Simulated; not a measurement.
# AlSiPH (doublet): geometry optimisation

Aim: relax a generated start of AlSiPH (doublet) and see which bonds hold.

The runs use an electronic-structure code, Gaussian basis; UKS PBE0/def2-TZVP.

## Step 1: Where the work starts

4 atoms, charge 0, spin multiplicity 2.

Atoms are counted from 1 here; the program's logs count them from 0.

Bond lengths: P1–Al2 2.230 Å, P1–H4 1.411 Å, Al2–Si3 2.384 Å. Angles: Al2–P1–H4 88.4°, P1–Al2–Si3 174.7°.

The start was built by rule and, where that kept it together, relaxed with GFN2-xTB. Sticks and bond lists go by distance. 

## Step 2: Relaxation

in.yaml reads:

```yaml
crystal:
  periodic: [false, false, false]
  atoms:
    - {symbol: P, position_ang: [-1.660753, -0.531753, -0.003442]}
    - {symbol: Al, position_ang: [0.547522, -0.223925, -0.000950]}
    - {symbol: Si, position_ang: [2.928897, -0.114758, 0.000630]}
    - {symbol: H, position_ang: [-1.815666, 0.870436, 0.003762]}
basis:
  gaussian: {orbitals: def2-TZVP}
magnetization: {spin_polarized: true, initial_magnetization: 1}
hamiltonian: {xc: pbe0}
relax: {f_tol: 0.004, max_steps: 80}
```

Command:

```sh
$ dft run in.yaml --threads 1 --pin off --events-out ev --progress --plain --max-ram 2176MiB
```

Standard output:

```text
Functional definition: PBE0
  name "PBE0"
  cite "Adamo & Barone, J. Chem. Phys. 110, 6158 (1999) doi:10.1063/1.478522"
  cite "Perdew, Burke & Ernzerhof, Phys. Rev. Lett. 77, 3865 (1996) doi:10.1103/PhysRevLett.77.3865"
  parent pbe
  parameter a = 0.25
  parameter kappa = 0.804
  parameter beta = 0.06672455060314922
  exchange = (1 - a)*pbe_x(kappa = kappa, mu = beta*pi^2/3) + a*exact_x
  correlation = pbe_c(beta = beta)
873 factors; their error is unknown
mean field evaluation 1: about -23763.4859 eV, gradient 1.9e1 eV
mean field evaluation 2: about -23705.9045 eV, gradient 6.7e1 eV
mean field evaluation 4: about -23766.6127 eV, gradient 6.6e0 eV
mean field evaluation 8: about -23767.0942 eV, gradient 5.6e-1 eV
mean field evaluation 16: about -23767.2589 eV, gradient 1.0e-2 eV
mean field evaluation 32: about -23767.1984 eV, gradient 4.7e-1 eV
mean field evaluation 64: about -23767.1346 eV, gradient 6.2e-4 eV
mean field evaluation 96: about -23767.1850 eV, gradient 1.9e0 eV
mean field -23767.25893043 eV, -873.4306556667 hartree, gradient 1.7e-5 eV, S^2 1.329197; 10 other end points of the search recorded, 0 dependent functions left out
the calculation of the forces begins
reference -23767.25895752 eV, -873.4306566622 hartree; 22, 21 occupied and 95, 96 virtual orbitals, 873 factors
relax step   1: F+E_penalty+E_count = -23767.25893043 eV  Δ(F+E_penalty+E_count) = +0.000e0 eV  max|allowed force component| = 4.668e-1 eV/Å  Δτ_max = 0.0000 Å  (302 SCF iters, accepted)
these checks for a lower state are left out or cut short: starts, cluster_reference, orbital_swaps, neighbouring_geometries, increment
873 factors; their error is unknown
mean field -23767.26718367 eV, -873.4309589675 hartree, gradient 1.8e-5 eV, S^2 1.357298; 1 other end points of the search recorded, 0 dependent functions left out
the calculation of the forces begins
reference -23767.26721082 eV, -873.4309599653 hartree; 22, 21 occupied and 95, 96 virtual orbitals, 873 factors
relax step   2: F+E_penalty+E_count = -23767.26718367 eV  Δ(F+E_penalty+E_count) = -8.253e-3 eV  max|allowed force component| = 1.665e-1 eV/Å  Δτ_max = 0.0182 Å  (104 SCF iters, accepted)
these checks for a lower state are left out or cut short: starts, cluster_reference, orbital_swaps, neighbouring_geometries, increment
873 factors; their error is unknown
mean field evaluation 128: about -23767.2694 eV, gradient 8.9e-5 eV
mean field -23767.26942468 eV, -873.4310413231 hartree, gradient 2.0e-6 eV, S^2 1.379503; 1 other end points of the search recorded, 0 dependent functions left out
the calculation of the forces begins
reference -23767.26945189 eV, -873.4310423231 hartree; 22, 21 occupied and 95, 96 virtual orbitals, 873 factors
relax step   3: F+E_penalty+E_count = -23767.26942468 eV  Δ(F+E_penalty+E_count) = -2.241e-3 eV  max|allowed force component| = 3.138e-2 eV/Å  Δτ_max = 0.0194 Å  (104 SCF iters, accepted)
these checks for a lower state are left out or cut short: starts, cluster_reference, orbital_swaps, neighbouring_geometries, increment
873 factors; their error is unknown
mean field -23767.26992361 eV, -873.4310596584 hartree, gradient 2.3e-5 eV, S^2 1.377495; 1 other end points of the search recorded, 0 dependent functions left out
the calculation of the forces begins
reference -23767.26995080 eV, -873.4310606578 hartree; 22, 21 occupied and 95, 96 virtual orbitals, 873 factors
relax step   4: F+E_penalty+E_count = -23767.26992361 eV  Δ(F+E_penalty+E_count) = -4.989e-4 eV  max|allowed force component| = 1.645e-2 eV/Å  Δτ_max = 0.0238 Å  (100 SCF iters, accepted)
these checks for a lower state are left out or cut short: starts, cluster_reference, orbital_swaps, neighbouring_geometries, increment
873 factors; their error is unknown
mean field evaluation 160: about -23767.2700 eV, gradient 7.0e-5 eV
mean field -23767.27001446 eV, -873.4310629970 hartree, gradient 1.1e-5 eV, S^2 1.376809; 1 other end points of the search recorded, 0 dependent functions left out
the calculation of the forces begins
reference -23767.27004164 eV, -873.4310639959 hartree; 22, 21 occupied and 95, 96 virtual orbitals, 873 factors
relax step   5: F+E_penalty+E_count = -23767.27001446 eV  Δ(F+E_penalty+E_count) = -9.085e-5 eV  max|allowed force component| = 5.250e-3 eV/Å  Δτ_max = 0.0121 Å  (101 SCF iters, accepted)
these checks for a lower state are left out or cut short: starts, cluster_reference, orbital_swaps, neighbouring_geometries, increment
873 factors; their error is unknown
mean field -23767.27001698 eV, -873.4310630897 hartree, gradient 1.9e-5 eV, S^2 1.376397; 1 other end points of the search recorded, 0 dependent functions left out
the calculation of the forces begins
reference -23767.27004416 eV, -873.4310640885 hartree; 22, 21 occupied and 95, 96 virtual orbitals, 873 factors
relax step   6: F+E_penalty+E_count = -23767.27001698 eV  Δ(F+E_penalty+E_count) = -2.520e-6 eV  max|allowed force component| = 6.981e-4 eV/Å  Δτ_max = 0.0011 Å  (85 SCF iters, accepted)
873 factors; their error is unknown
mean field evaluation 192: about -23765.8071 eV, gradient 9.0e0 eV
mean field evaluation 224: about -23767.0804 eV, gradient 1.8e-1 eV
mean field evaluation 256: about -23766.3300 eV, gradient 5.7e0 eV
mean field -23767.27001698 eV, -873.4310630897 hartree, gradient 1.9e-5 eV, S^2 1.376397; 13 other end points of the search recorded, 0 dependent functions left out
the calculation of the forces begins
reference -23767.27004416 eV, -873.4310640885 hartree; 22, 21 occupied and 95, 96 virtual orbitals, 873 factors
Total energy: -23767.27004416 eV, -873.4310640885 hartree
Atom 0 at    -1.696465    -0.539553    -0.003504 Å, force    -0.000440    -0.000171    -0.000002 eV/Å
Atom 1 at     0.546772    -0.282776    -0.001243 Å, force     0.000698     0.000042     0.000002 eV/Å
Atom 2 at     2.906675    -0.069388     0.000850 Å, force    -0.000329     0.000008    -0.000001 eV/Å
Atom 3 at    -1.756982     0.891718     0.003897 Å, force     0.000071     0.000122     0.000001 eV/Å
Dipole moment:    -0.007186     0.074079     0.000380 e Å
```

It took 2.5 min on 1 thread of Arm Neoverse V1, shared host; peak memory 0.39 GiB.

The steps of the relaxation:

```tsv
step	energy from step 1 (eV)	largest force component (eV/Å)
1	0.0000	0.4668
2	-0.0083	0.1665
3	-0.0105	0.0314
4	-0.0110	0.0165
5	-0.0111	0.0053
6	-0.0111	0.0007
```

Distances of close pairs at the start and the end, largest changes first:

```tsv
bond	before (Å)	after (Å)	change (Å)
P1–Al2	2.230	2.258	+0.028
P1–H4	1.411	1.433	+0.022
Al2–Si3	2.384	2.370	-0.014
```

Mulliken charges at the end point, from the report:

```tsv
atom	value (e)
P1	-0.23
Al2	0.28
Si3	-0.14
H4	0.09
```

At the end: Bond lengths: P1–Al2 2.258 Å, P1–H4 1.433 Å, Al2–Si3 2.370 Å. Angles: Al2–P1–H4 85.9°, P1–Al2–Si3 178.6°.

## Step 3: Outcome

| quantity | value |
| --- | --- |
| steps | 6 |
| energy gained | 0.011 eV |
| shift from the start (rms) | 0.053 Å |
| total energy | -23767.2700 eV |
| dipole moment | 0.36 D |
| ⟨S²⟩ | 1.376 |

In words: The bonds of the start are those of the end. P1–Al2 went from 2.230 to 2.258 Å. The determinant is spin-contaminated (excess 0.63). No vibrations were run, so this is a stationary point, not a proven minimum, and this spin need not be the ground state's.
